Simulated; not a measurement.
# The fluorine atom (doublet): density functionals in def2-QZVPP

What do functionals of several rungs give for the fluorine atom (doublet)?

Method: def2-QZVPP, all electrons in the functionals, frozen cores in the correlation of double hybrids and RPA; program: unnamed code, Gaussian basis.

Plan: SPW92, PBE, BLYP, revPBE, r2SCAN, B97M-V, PBE0, B3LYP, r2SCANh, r2SCAN0, BHLYP, CAM-B3LYP, wB97X-V, wB97M-V, HSE06, B2PLYP, PBE-QIDH.

### 1 The atom

A free atom, in its lowest state of this spin that the program finds.

1 atom, charge 0, spin multiplicity 2.

No dispersion term is added; B97M-V, wB97X-V, wB97M-V hold VV10 nonlocal correlation. B3LYP takes the VWN-RPA correlation. HSE06 is the plane-wave form.

### 2 SPW92 (unrestricted)

in.yaml reads:

```yaml
crystal:
  periodic: [false, false, false]
  atoms:
    - {symbol: F, position_ang: [0.000000, 0.000000, 0.000000]}
basis:
  gaussian: {orbitals: "def2-QZVPP.json"}
magnetization: {spin_polarized: true, initial_magnetization: 1}
hamiltonian: {xc: {name: SPW92}}
```

Started as:

```console
> dft run in.yaml --threads 1 --pin off --events-out ev --progress --plain --max-ram 2611MiB
```

Log:

```text
Functional definition: SPW92
  name "SPW92"
  cite "Dirac, Proc. Camb. Phil. Soc. 26, 376 (1930) doi:10.1017/S0305004100016108"
  cite "Slater, Phys. Rev. 81, 385 (1951) doi:10.1103/PhysRev.81.385"
  cite "Perdew & Wang, Phys. Rev. B 45, 13244 (1992) doi:10.1103/PhysRevB.45.13244"
  exchange = slater_x
  correlation = pw_c
187 factors; their error is unknown
mean field evaluation 1: about -2696.8404 eV, gradient 7.6e0 eV
mean field evaluation 2: about -2696.6580 eV, gradient 1.2e1 eV
mean field evaluation 4: about -2696.9311 eV, gradient 3.0e0 eV
mean field evaluation 8: about -2696.9462 eV, gradient 4.9e-2 eV
mean field evaluation 16: about -2696.9480 eV, gradient 1.8e-1 eV
mean field evaluation 32: about -2696.9462 eV, gradient 7.5e-2 eV
mean field -2696.94615719 eV, -99.1109432208 hartree, gradient 1.8e-5 eV, S^2 0.751321; 2 other end points of the search recorded, 0 dependent functions left out
reference -2696.94616854 eV, -99.1109436381 hartree; 5, 4 occupied and 52, 53 virtual orbitals, 187 factors
Total energy: -2696.94616854 eV, -99.1109436381 hartree
```

Wall time 0.4 s (1 thread of Intel Xeon, shared host).

From the report: ⟨S²⟩ of the determinant 0.751 (pure doublet: 0.75).

### 3 PBE (unrestricted)

Edit in.yaml of step 2 so:

```diff
@@ -7,2 +7,3 @@
 magnetization: {spin_polarized: true, initial_magnetization: 1}
-hamiltonian: {xc: {name: SPW92}}
+hamiltonian: {xc: {name: PBE}}
+output: {orbitals: {seedname: orbitals}}
```

Launched as before.

Log:

```text
Functional definition: PBE
  name "PBE"
  cite "Perdew, Burke & Ernzerhof, Phys. Rev. Lett. 77, 3865 (1996) doi:10.1103/PhysRevLett.77.3865"
  parent pbe
  parameter kappa = 0.804
  parameter beta = 0.06672455060314922
  exchange = pbe_x(kappa = kappa, mu = beta*pi^2/3)
  correlation = pbe_c(beta = beta)
187 factors; their error is unknown
mean field evaluation 1: about -2712.1596 eV, gradient 8.6e0 eV
mean field evaluation 2: about -2712.2036 eV, gradient 6.2e0 eV
mean field evaluation 4: about -2712.2998 eV, gradient 3.2e-2 eV
mean field evaluation 8: about -2712.2979 eV, gradient 5.7e-4 eV
mean field evaluation 16: about -2712.2997 eV, gradient 8.9e-4 eV
mean field evaluation 32: about -2712.2997 eV, gradient 8.9e-4 eV
mean field -2712.29790118 eV, -99.6751094069 hartree, gradient 6.1e-6 eV, S^2 0.751408; 6 other end points of the search recorded, 0 dependent functions left out
reference -2712.29791335 eV, -99.6751098540 hartree; 5, 4 occupied and 52, 53 virtual orbitals, 187 factors
Total energy: -2712.29791335 eV, -99.6751098540 hartree
```

It took 1.3 s on 1 thread of Intel Xeon, shared host.

From the report: ⟨S²⟩ of the determinant 0.751 (pure doublet: 0.75).

### 4 BLYP (unrestricted)

Edit in.yaml of step 3 so:

```diff
@@ -7,3 +7,2 @@
 magnetization: {spin_polarized: true, initial_magnetization: 1}
-hamiltonian: {xc: {name: PBE}}
-output: {orbitals: {seedname: orbitals}}
+hamiltonian: {xc: {name: BLYP}}
```

The command is unchanged.

Log:

```text
Functional definition: BLYP
  name "BLYP"
  cite "Becke, Phys. Rev. A 38, 3098 (1988) doi:10.1103/PhysRevA.38.3098"
  cite "Lee, Yang & Parr, Phys. Rev. B 37, 785 (1988) doi:10.1103/PhysRevB.37.785"
  parameter beta = 0.0042
  parameter a = 0.04918
  parameter b = 0.132
  parameter c = 0.2533
  parameter d = 0.349
  exchange = b88_x(beta = beta)
  correlation = lyp_c(a = a, b = b, c = c, d = d)
187 factors; their error is unknown
mean field evaluation 1: about -2714.6618 eV, gradient 8.8e0 eV
mean field evaluation 2: about -2714.6785 eV, gradient 7.2e0 eV
mean field evaluation 4: about -2714.8066 eV, gradient 3.2e-2 eV
mean field evaluation 8: about -2714.8046 eV, gradient 4.7e-4 eV
mean field evaluation 16: about -2714.8066 eV, gradient 8.5e-4 eV
mean field evaluation 32: about -2714.8046 eV, gradient 6.2e-6 eV
mean field -2714.80464882 eV, -99.7672306836 hartree, gradient 2.9e-6 eV, S^2 0.751386; 2 other end points of the search recorded, 0 dependent functions left out
reference -2714.80477478 eV, -99.7672353122 hartree; 5, 4 occupied and 52, 53 virtual orbitals, 187 factors
Total energy: -2714.80477478 eV, -99.7672353122 hartree
```

Wall time 1.5 s (1 thread of Intel Xeon, shared host).

From the report: ⟨S²⟩ of the determinant 0.751 (pure doublet: 0.75).

### 5 revPBE (unrestricted)

Edit in.yaml of step 4 so:

```diff
@@ -7,2 +7,2 @@
 magnetization: {spin_polarized: true, initial_magnetization: 1}
-hamiltonian: {xc: {name: BLYP}}
+hamiltonian: {xc: {name: revPBE}}
```

The command is unchanged.

Log:

```text
Functional definition: revPBE
  name "revPBE"
  cite "Zhang & Yang, Phys. Rev. Lett. 80, 890 (1998) doi:10.1103/PhysRevLett.80.890"
  cite "Perdew, Burke & Ernzerhof, Phys. Rev. Lett. 77, 3865 (1996) doi:10.1103/PhysRevLett.77.3865"
  parameter kappa = 1.245
  parameter beta = 0.06672455060314922
  exchange = pbe_x(kappa = kappa, mu = beta*pi^2/3)
  correlation = pbe_c(beta = beta)
187 factors; their error is unknown
mean field evaluation 1: about -2713.9462 eV, gradient 8.6e0 eV
mean field evaluation 2: about -2713.9957 eV, gradient 6.0e0 eV
mean field evaluation 4: about -2714.0866 eV, gradient 3.3e-2 eV
mean field evaluation 8: about -2714.0847 eV, gradient 5.7e-4 eV
mean field evaluation 16: about -2714.0864 eV, gradient 1.0e-3 eV
mean field -2714.08466077 eV, -99.7407716105 hartree, gradient 1.4e-6 eV, S^2 0.751519; 1 other end points of the search recorded, 0 dependent functions left out
reference -2714.08467590 eV, -99.7407721668 hartree; 5, 4 occupied and 52, 53 virtual orbitals, 187 factors
Total energy: -2714.08467590 eV, -99.7407721668 hartree
```

It took 0.89 s on 1 thread of Intel Xeon, shared host.

From the report: ⟨S²⟩ of the determinant 0.752 (pure doublet: 0.75).

### 6 r2SCAN (unrestricted)

Edit in.yaml of step 5 so:

```diff
@@ -7,2 +7,2 @@
 magnetization: {spin_polarized: true, initial_magnetization: 1}
-hamiltonian: {xc: {name: revPBE}}
+hamiltonian: {xc: {name: r2SCAN}}
```

The command is unchanged.

Log:

```text
Functional definition: r2SCAN
  name "r2SCAN"
  cite "Furness, Kaplan, Ning, Perdew & Sun, J. Phys. Chem. Lett. 11, 8208 (2020) doi:10.1021/acs.jpclett.0c02405"
  cite "Furness, Kaplan, Ning, Perdew & Sun, J. Phys. Chem. Lett. 11, 9248 (2020) doi:10.1021/acs.jpclett.0c03077"
  parent r2scan
  parameter k0 = 0.174
  parameter k1 = 0.065
  parameter a1 = 4.9479
  exchange = r2scan_x(k0 = k0, k1 = k1, a1 = a1)
  correlation = r2scan_c
187 factors; their error is unknown
mean field evaluation 1: about -2713.7038 eV, gradient 9.6e0 eV
mean field evaluation 2: about -2713.8077 eV, gradient 5.1e0 eV
mean field evaluation 4: about -2713.8680 eV, gradient 4.2e-2 eV
mean field evaluation 8: about -2713.8666 eV, gradient 1.2e-3 eV
mean field -2713.86657599 eV, -99.7327571427 hartree, gradient 1.6e-5 eV, S^2 0.752457; 0 other end points of the search recorded, 0 dependent functions left out
reference -2713.86657977 eV, -99.7327572815 hartree; 5, 4 occupied and 52, 53 virtual orbitals, 187 factors
Total energy: -2713.86657977 eV, -99.7327572815 hartree
```

It took 1.2 s on 1 thread of Intel Xeon, shared host.

From the report: ⟨S²⟩ of the determinant 0.752 (pure doublet: 0.75).

### 7 B97M-V (unrestricted)

Edit in.yaml of step 6 so:

```diff
@@ -7,2 +7,2 @@
 magnetization: {spin_polarized: true, initial_magnetization: 1}
-hamiltonian: {xc: {name: r2SCAN}}
+hamiltonian: {xc: {name: B97M-V}}
```

The command is unchanged.

Log:

```text
Functional definition: B97M-V
  name "B97M-V"
  cite "Mardirossian & Head-Gordon, J. Chem. Phys. 142, 074111 (2015) doi:10.1063/1.4907719"
  cite "Becke, J. Chem. Phys. 107, 8554 (1997) doi:10.1063/1.475007"
  cite "Vydrov & Van Voorhis, J. Chem. Phys. 133, 244103 (2010) doi:10.1063/1.3521275"
  # Of w^i u^j: cxij and so on, Table III.
  parameter cx00 = 1.000
  parameter cx01 = 1.308
  parameter cx02 = 1.901
  parameter cx10 = 0.416
  parameter cx11 = 3.070
  parameter css00 = 1.000
  parameter css02 = -1.855
  parameter css10 = -5.668
  parameter css32 = -20.497
  parameter css42 = -20.364
  parameter cos00 = 1.000
  parameter cos01 = 1.573
  parameter cos03 = -6.298
  parameter cos10 = 2.535
  parameter cos32 = -6.427
  parameter b = 6.0
  parameter c = 0.01
  gx(w, u) = cx00 + cx01*u + cx02*u^2 + (cx10 + cx11*u)*w
  gss(w, u) = css00 + css02*u^2 + css10*w + (css32*w^3 + css42*w^4)*u^2
  gos(w, u) = cos00 + cos01*u + cos03*u^3 + cos10*w + cos32*w^3*u^2
  exchange = spin_sum(e_x_unif_s*gx(b97_w, b97_u_x))
  correlation = spin_sum(e_c_pw_mod_same_spin*gss(b97_w, b97_u_same))
      + integral(e_c_pw_mod_opposite_spin*gos(b97_w_opposite, b97_u_opposite)) + vv10(b, c)
187 factors; their error is unknown
mean field evaluation 1: about -2713.8443 eV, gradient 8.6e0 eV
mean field evaluation 2: about -2713.9395 eV, gradient 4.0e0 eV
mean field evaluation 4: about -2713.9799 eV, gradient 2.7e-2 eV
mean field evaluation 8: about -2713.9769 eV, gradient 5.0e-4 eV
mean field -2713.97692917 eV, -99.7368125472 hartree, gradient 1.4e-5 eV, S^2 0.752742; 0 other end points of the search recorded, 0 dependent functions left out
reference -2713.97694790 eV, -99.7368132357 hartree; 5, 4 occupied and 52, 53 virtual orbitals, 187 factors
Total energy: -2713.97694790 eV, -99.7368132357 hartree
```

Run time: 0.88 s. Hardware: 1 thread of Intel Xeon, shared host.

From the report: ⟨S²⟩ of the determinant 0.753 (pure doublet: 0.75).

### 8 PBE0 (unrestricted)

Edit in.yaml of step 7 so:

```diff
@@ -7,2 +7,3 @@
 magnetization: {spin_polarized: true, initial_magnetization: 1}
-hamiltonian: {xc: {name: B97M-V}}
+hamiltonian: {xc: {name: PBE0}}
+output: {orbitals: {seedname: orbitals}}
```

Launched as before.

Log:

```text
Functional definition: PBE0
  name "PBE0"
  cite "Adamo & Barone, J. Chem. Phys. 110, 6158 (1999) doi:10.1063/1.478522"
  cite "Perdew, Burke & Ernzerhof, Phys. Rev. Lett. 77, 3865 (1996) doi:10.1103/PhysRevLett.77.3865"
  parent pbe
  parameter a = 0.25
  parameter kappa = 0.804
  parameter beta = 0.06672455060314922
  exchange = (1 - a)*pbe_x(kappa = kappa, mu = beta*pi^2/3) + a*exact_x
  correlation = pbe_c(beta = beta)
187 factors; their error is unknown
mean field evaluation 1: about -2712.3546 eV, gradient 7.7e0 eV
mean field evaluation 2: about -2712.4495 eV, gradient 2.4e0 eV
mean field evaluation 4: about -2712.4635 eV, gradient 5.7e-2 eV
mean field evaluation 8: about -2712.4651 eV, gradient 2.2e-3 eV
mean field -2712.46506400 eV, -99.6812525271 hartree, gradient 1.9e-5 eV, S^2 0.751806; 0 other end points of the search recorded, 0 dependent functions left out
reference -2712.46507372 eV, -99.6812528842 hartree; 5, 4 occupied and 52, 53 virtual orbitals, 187 factors
Total energy: -2712.46507372 eV, -99.6812528842 hartree
```

Wall time 0.86 s (1 thread of Intel Xeon, shared host).

From the report: ⟨S²⟩ of the determinant 0.752 (pure doublet: 0.75).

### 9 B3LYP (unrestricted)

Edit in.yaml of step 8 so:

```diff
@@ -7,3 +7,2 @@
 magnetization: {spin_polarized: true, initial_magnetization: 1}
-hamiltonian: {xc: {name: PBE0}}
-output: {orbitals: {seedname: orbitals}}
+hamiltonian: {xc: {name: B3LYP}}
```

Launched as before.

Log:

```text
Functional definition: B3LYP
  name "B3LYP"
  cite "Stephens, Devlin, Chabalowski & Frisch, J. Phys. Chem. 98, 11623 (1994) doi:10.1021/j100096a001"
  cite "Becke, Phys. Rev. A 38, 3098 (1988) doi:10.1103/PhysRevA.38.3098"
  cite "Lee, Yang & Parr, Phys. Rev. B 37, 785 (1988) doi:10.1103/PhysRevB.37.785"
  cite "Vosko, Wilk & Nusair, Can. J. Phys. 58, 1200 (1980) doi:10.1139/p80-159"
  parameter a0 = 0.2
  parameter ax = 0.72
  parameter ac = 0.81
  exchange = (1 - a0 - ax)*slater_x + ax*b88_x + a0*exact_x
  correlation = (1 - ac)*vwn_rpa_c + ac*lyp_c
187 factors; their error is unknown
mean field evaluation 1: about -2714.9252 eV, gradient 7.7e0 eV
mean field evaluation 2: about -2715.0023 eV, gradient 3.6e0 eV
mean field evaluation 4: about -2715.0330 eV, gradient 4.5e-2 eV
mean field evaluation 8: about -2715.0338 eV, gradient 1.6e-3 eV
mean field -2715.03383911 eV, -99.7756532713 hartree, gradient 1.4e-5 eV, S^2 0.751649; 0 other end points of the search recorded, 0 dependent functions left out
reference -2715.03393566 eV, -99.7756568194 hartree; 5, 4 occupied and 52, 53 virtual orbitals, 187 factors
Total energy: -2715.03393566 eV, -99.7756568194 hartree
```

Run time: 0.91 s. Hardware: 1 thread of Intel Xeon, shared host.

From the report: ⟨S²⟩ of the determinant 0.752 (pure doublet: 0.75).

### 10 r2SCANh (unrestricted)

Edit in.yaml of step 9 so:

```diff
@@ -7,2 +7,2 @@
 magnetization: {spin_polarized: true, initial_magnetization: 1}
-hamiltonian: {xc: {name: B3LYP}}
+hamiltonian: {xc: {name: r2SCANh}}
```

Launched as before.

Log:

```text
Functional definition: r2SCANh
  name "r2SCANh"
  cite "Bursch, Neugebauer, Ehlert & Grimme, J. Chem. Phys. 156, 134105 (2022) doi:10.1063/5.0086040"
  cite "Furness, Kaplan, Ning, Perdew & Sun, J. Phys. Chem. Lett. 11, 8208 (2020) doi:10.1021/acs.jpclett.0c02405"
  cite "Furness, Kaplan, Ning, Perdew & Sun, J. Phys. Chem. Lett. 11, 9248 (2020) doi:10.1021/acs.jpclett.0c03077"
  parent r2scan
  parameter a = 0.1
  parameter k0 = 0.174
  parameter k1 = 0.065
  parameter a1 = 4.9479
  exchange = (1 - a)*r2scan_x(k0 = k0, k1 = k1, a1 = a1) + a*exact_x
  correlation = r2scan_c
187 factors; their error is unknown
mean field evaluation 1: about -2713.6410 eV, gradient 9.1e0 eV
mean field evaluation 2: about -2713.7562 eV, gradient 3.6e0 eV
mean field evaluation 4: about -2713.7876 eV, gradient 4.5e-2 eV
mean field evaluation 8: about -2713.7875 eV, gradient 2.2e-3 eV
mean field -2713.78754473 eV, -99.7298527974 hartree, gradient 2.5e-5 eV, S^2 0.752530; 0 other end points of the search recorded, 0 dependent functions left out
reference -2713.78754819 eV, -99.7298529247 hartree; 5, 4 occupied and 52, 53 virtual orbitals, 187 factors
Total energy: -2713.78754819 eV, -99.7298529247 hartree
```

It took 2 s on 1 thread of Intel Xeon, shared host.

From the report: ⟨S²⟩ of the determinant 0.753 (pure doublet: 0.75).

### 11 r2SCAN0 (unrestricted)

Edit in.yaml of step 10 so:

```diff
@@ -7,2 +7,2 @@
 magnetization: {spin_polarized: true, initial_magnetization: 1}
-hamiltonian: {xc: {name: r2SCANh}}
+hamiltonian: {xc: {name: r2SCAN0}}
```

The command is unchanged.

Log:

```text
Functional definition: r2SCAN0
  name "r2SCAN0"
  cite "Bursch, Neugebauer, Ehlert & Grimme, J. Chem. Phys. 156, 134105 (2022) doi:10.1063/5.0086040"
  cite "Furness, Kaplan, Ning, Perdew & Sun, J. Phys. Chem. Lett. 11, 8208 (2020) doi:10.1021/acs.jpclett.0c02405"
  cite "Furness, Kaplan, Ning, Perdew & Sun, J. Phys. Chem. Lett. 11, 9248 (2020) doi:10.1021/acs.jpclett.0c03077"
  parent r2scan
  parameter a = 0.25
  parameter k0 = 0.174
  parameter k1 = 0.065
  parameter a1 = 4.9479
  exchange = (1 - a)*r2scan_x(k0 = k0, k1 = k1, a1 = a1) + a*exact_x
  correlation = r2scan_c
187 factors; their error is unknown
mean field evaluation 1: about -2713.5389 eV, gradient 8.6e0 eV
mean field evaluation 2: about -2713.6602 eV, gradient 2.1e0 eV
mean field evaluation 4: about -2713.6713 eV, gradient 7.0e-2 eV
mean field evaluation 8: about -2713.6733 eV, gradient 4.6e-3 eV
mean field -2713.67326117 eV, -99.7256529542 hartree, gradient 3.0e-5 eV, S^2 0.752640; 0 other end points of the search recorded, 0 dependent functions left out
reference -2713.67326416 eV, -99.7256530641 hartree; 5, 4 occupied and 52, 53 virtual orbitals, 187 factors
Total energy: -2713.67326416 eV, -99.7256530641 hartree
```

Wall time 2.1 s (1 thread of Intel Xeon, shared host).

From the report: ⟨S²⟩ of the determinant 0.753 (pure doublet: 0.75).

### 12 BHLYP (unrestricted)

Edit in.yaml of step 11 so:

```diff
@@ -7,2 +7,2 @@
 magnetization: {spin_polarized: true, initial_magnetization: 1}
-hamiltonian: {xc: {name: r2SCAN0}}
+hamiltonian: {xc: {name: BHLYP}}
```

Launched as before.

Log:

```text
Functional definition: BHLYP
  name "BHLYP"
  cite "Becke, J. Chem. Phys. 98, 1372 (1993) doi:10.1063/1.464304"
  cite "Becke, Phys. Rev. A 38, 3098 (1988) doi:10.1103/PhysRevA.38.3098"
  cite "Lee, Yang & Parr, Phys. Rev. B 37, 785 (1988) doi:10.1103/PhysRevB.37.785"
  parameter a = 0.5
  exchange = (1 - a)*b88_x + a*exact_x
  correlation = lyp_c
212 factors; their error is unknown
mean field evaluation 1: about -2714.2057 eV, gradient 7.3e0 eV
mean field evaluation 2: about -2714.3069 eV, gradient 1.1e0 eV
mean field evaluation 4: about -2714.3115 eV, gradient 1.4e-1 eV
mean field evaluation 8: about -2714.3165 eV, gradient 3.3e-4 eV
mean field -2714.31653406 eV, -99.7492927968 hartree, gradient 2.3e-5 eV, S^2 0.752203; 0 other end points of the search recorded, 0 dependent functions left out
reference -2714.31660257 eV, -99.7492953145 hartree; 5, 4 occupied and 52, 53 virtual orbitals, 212 factors
Total energy: -2714.31660257 eV, -99.7492953145 hartree
```

Run time: 1 s. Hardware: 1 thread of Intel Xeon, shared host.

From the report: ⟨S²⟩ of the determinant 0.752 (pure doublet: 0.75).

### 13 CAM-B3LYP (unrestricted)

Edit in.yaml of step 12 so:

```diff
@@ -7,2 +7,2 @@
 magnetization: {spin_polarized: true, initial_magnetization: 1}
-hamiltonian: {xc: {name: BHLYP}}
+hamiltonian: {xc: {name: CAM-B3LYP}}
```

The command is unchanged.

Log:

```text
Functional definition: CAM-B3LYP
  name "CAM-B3LYP"
  cite "Yanai, Tew & Handy, Chem. Phys. Lett. 393, 51 (2004) doi:10.1016/j.cplett.2004.06.011"
  cite "Iikura, Tsuneda, Yanai & Hirao, J. Chem. Phys. 115, 3540 (2001) doi:10.1063/1.1383587"
  cite "Becke, Phys. Rev. A 38, 3098 (1988) doi:10.1103/PhysRevA.38.3098"
  cite "Lee, Yang & Parr, Phys. Rev. B 37, 785 (1988) doi:10.1103/PhysRevB.37.785"
  cite "Vosko, Wilk & Nusair, Can. J. Phys. 58, 1200 (1980) doi:10.1139/p80-159"
  parameter alpha = 0.19
  parameter beta = 0.46
  parameter omega = 0.33/bohr
  parameter ac = 0.81
  # Exact exchange under (alpha + beta erf(omega r))/r, Becke's under what is left of 1/r.
  exchange = (1 - alpha - beta)*b88_x + beta*b88_x_sr(omega) + alpha*exact_x + beta*exact_x_lr(omega)
  correlation = (1 - ac)*vwn5_c + ac*lyp_c
187 factors; their error is unknown
30 factors; integrals over basis functions are off by at most 1.2e-4 eV
mean field evaluation 1: about -2714.3055 eV, gradient 7.3e0 eV
mean field evaluation 2: about -2714.3893 eV, gradient 2.2e0 eV
mean field evaluation 4: about -2714.4008 eV, gradient 6.3e-2 eV
mean field evaluation 8: about -2714.4015 eV, gradient 2.6e-3 eV
mean field -2714.40146992 eV, -99.7524141320 hartree, gradient 2.8e-5 eV, S^2 0.751642; 0 other end points of the search recorded, 0 dependent functions left out
reference -2714.40151667 eV, -99.7524158503 hartree; 5, 4 occupied and 52, 53 virtual orbitals, 187 factors
Total energy: -2714.40151667 eV, -99.7524158503 hartree
```

Wall time 0.64 s (1 thread of Intel Xeon, shared host).

From the report: ⟨S²⟩ of the determinant 0.752 (pure doublet: 0.75).

### 14 wB97X-V (unrestricted)

Edit in.yaml of step 13 so:

```diff
@@ -7,2 +7,2 @@
 magnetization: {spin_polarized: true, initial_magnetization: 1}
-hamiltonian: {xc: {name: CAM-B3LYP}}
+hamiltonian: {xc: {name: wB97X-V}}
```

The command is unchanged.

Log:

```text
Functional definition: wB97X-V
  name "wB97X-V"
  cite "Mardirossian & Head-Gordon, Phys. Chem. Chem. Phys. 16, 9904 (2014) doi:10.1039/C3CP54374A"
  cite "Becke, J. Chem. Phys. 107, 8554 (1997) doi:10.1063/1.475007"
  cite "Vydrov & Van Voorhis, J. Chem. Phys. 133, 244103 (2010) doi:10.1063/1.3521275"
  parameter omega = 0.3/bohr
  parameter cx = 0.167
  parameter cx1 = 0.603
  parameter cx2 = 1.194
  parameter css0 = 0.556
  parameter css1 = -0.257
  parameter cos0 = 1.219
  parameter cos1 = -1.850
  parameter b = 6.0
  parameter c = 0.01
  exchange = spin_sum(e_x_unif_sr(omega)*poly(b97_u_x, 1 - cx, cx1, cx2)) + cx*exact_x_sr(omega) + exact_x_lr(omega)
  correlation = spin_sum(e_c_pw_same_spin*poly(b97_u_same, css0, css1))
      + integral(e_c_pw_opposite_spin*poly(b97_u_opposite, cos0, cos1)) + vv10(b, c)
187 factors; their error is unknown
27 factors; integrals over basis functions are off by at most 1.3e-4 eV
mean field evaluation 1: about -2713.9633 eV, gradient 6.8e0 eV
mean field evaluation 2: about -2714.0397 eV, gradient 1.3e0 eV
mean field evaluation 4: about -2714.0444 eV, gradient 7.4e-2 eV
mean field evaluation 8: about -2714.0439 eV, gradient 2.4e-3 eV
mean field -2714.04393072 eV, -99.7392748089 hartree, gradient 4.3e-5 eV, S^2 0.751607; 0 other end points of the search recorded, 0 dependent functions left out
reference -2714.04393021 eV, -99.7392747900 hartree; 5, 4 occupied and 52, 53 virtual orbitals, 187 factors
Total energy: -2714.04393021 eV, -99.7392747900 hartree
```

It took 1.6 s on 1 thread of Intel Xeon, shared host.

From the report: ⟨S²⟩ of the determinant 0.752 (pure doublet: 0.75).

(Part 1 of 2 ends here.)
